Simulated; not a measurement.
Rock-salt SrS, treated with PBEsol (PAW).

Settings: plane-wave cutoff 520 eV, 10×10×10 k mesh, Fermi–Dirac smearing 0.01 eV, scalar-relativistic PAW data made under PBE.

Computed at the level's own relaxed cell.

Question: What does this level give for the smallest direct gap on the k points sampled, lattice constant a, bulk modulus, Γ–Γ gap and band gap?

Answer: 
* **smallest direct gap on the k points sampled**: 2.77 eV
* **lattice constant a**: 5.970 Å
* **bulk modulus**: 53.2 GPa
* **Γ–Γ gap**: 3.63 eV
* **band gap**: 2.29 eV

Measured, for comparison: lattice constant a 6.024 Å (temperature not stated, no zero-point or thermal correction; as tabulated in Roshan et al. (2021), arXiv:2110.13857). Computed (rounded) less measured: lattice constant a -0.9 %. A static lattice is as a rule a little smaller and stiffer than an uncorrected measurement, which can account for part of this.

Spin–orbit coupling is not included.

Computed values are for the static lattice.

The result took about 24 core-seconds (a rough figure).
